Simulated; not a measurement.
Results of LDA (plane waves, PAW) for chalcopyrite AgAlSe₂.

Settings: plane-wave cutoff 520 eV, 8×8×8 k mesh, Fermi–Dirac smearing 0.01 eV, no spin polarisation, scalar-relativistic PAW data made under PBE.

Cell (relaxed at this level):

```
CELL_PARAMETERS angstrom
     -2.91323     2.91323     5.48870
      2.91323    -2.91323     5.48870
      2.91323     2.91323    -5.48870
ATOMIC_POSITIONS crystal
  Al 0.50000 0.50000 0.00000
  Al 0.25000 0.75000 0.50000
  Ag 0.00000 0.00000 0.00000
  Ag 0.75000 0.25000 0.50000
  Se 0.87500 0.84727 0.47227
  Se 0.15273 0.62500 0.02773
  Se 0.37500 0.40273 0.52773
  Se 0.59727 0.12500 0.97227
```

Task: Predict the bulk modulus B0, band gap and pressure derivative B′ of the bulk modulus.

Result: 
bulk modulus B0: 68.4 GPa
band gap: 1.05 eV
pressure derivative B′ of the bulk modulus: 4.6

Measured, for comparison: band gap 2.55 eV (temperature not stated, not corrected to a static lattice, direct or pseudo-direct at Γ; as tabulated in Ghosh et al. (2024), arXiv:2401.16805).

Note: the bulk modulus comes from volumes at which shape and atoms were relaxed.

Spin–orbit coupling is not included.

Computed values are for the static lattice.

It cost roughly 20 core-minutes of CPU time.
